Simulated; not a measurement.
In DFT-HSE06 with PAW potentials, YN in the rock salt structure (Fm-3m) relaxes to a = 4.882 Å. Y has 6 nearest neighbours from 2.44 Å (octahedral); N has 6 nearest neighbours from 2.44 Å (octahedral).

The Kohn–Sham gap is 1.08 eV (indirect). The valence maximum lies at Γ and the conduction minimum at X (3 equivalent valleys). Gap from HSE06 with spin–orbit coupling: 1.06 eV (at the special points and the edges found without it).

The bulk modulus is 172 GPa. Bader charges are Y +1.99, N -1.99 e.

Measured, for comparison: a (Å) 4.877 [temperature not stated; as given in G. Soto, M.G. Moreno-Armenta, A. Reyes-Serrato, Computational Materials Science (2007), arXiv:cond-mat/0703568] against 4.882. The calculation is for a static lattice.

The cell was relaxed with HSE06 under the symmetry of its start. No spin polarisation was allowed. The hybrid was solved on a coarse mesh, the path and, where they were found, the r²SCAN edge points; its band edges are the extreme levels among these. Scalar-relativistic: spin–orbit coupling is off unless named, which matters more the heavier the elements.

Potentials: the earlier of the program's two PAW sets. The files were generated under PBE; for other functionals the program regenerates the frozen cores, and for LDA and PBEsol the local potential too.
